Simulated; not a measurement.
According to the unnamed program at the PBE+D3(BJ) level (PAW), C in the graphite structure (P6_3/mmc) relaxes to a = 2.465 Å, c = 6.756 Å. C on 2b has 3 nearest neighbours from 1.42 Å (trigonal planar); C on 2c has 3 nearest neighbours from 1.42 Å (trigonal planar).

Electronic character: no gap, with almost no states at the Fermi level (zero-gap or semimetallic).

Measured, for comparison: c (Å) 6.670 [0 K or low temperature; as given in Kristian Berland, Øyvind Borck, Per Hyldgaard, Computer Physics Communications (2010), arXiv:1007.3305] against 6.756. The calculation is for a static lattice.

The cell was relaxed with PBE+D3(BJ) under the symmetry of its start.

Potentials: the earlier of the program's two PAW sets.
